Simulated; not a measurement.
Problem. YN (rock salt, Fm-3m) is relaxed with HSE06 (plane waves, PAW). What lattice parameters of the conventional cell result?

Solution. a = 4.882 Å.

Problem. Is it a metal or does it have a gap at this level?

Solution. A gap of 1.08 eV, indirect.

Measured, for comparison: a (Å) 4.877 [temperature not stated; as given in G. Soto, M.G. Moreno-Armenta, A. Reyes-Serrato, Computational Materials Science (2007), arXiv:cond-mat/0703568] against 4.882. The calculation is for a static lattice.

The HSE06 relaxation kept the symmetry of its start. The run is not spin-polarised. The hybrid was solved on a coarse mesh, the path and, where they were found, the r²SCAN edge points; its band edges are the extreme levels among these. Spin–orbit coupling is left out wherever it is not named.

Potentials: the later of the program's two PAW sets.
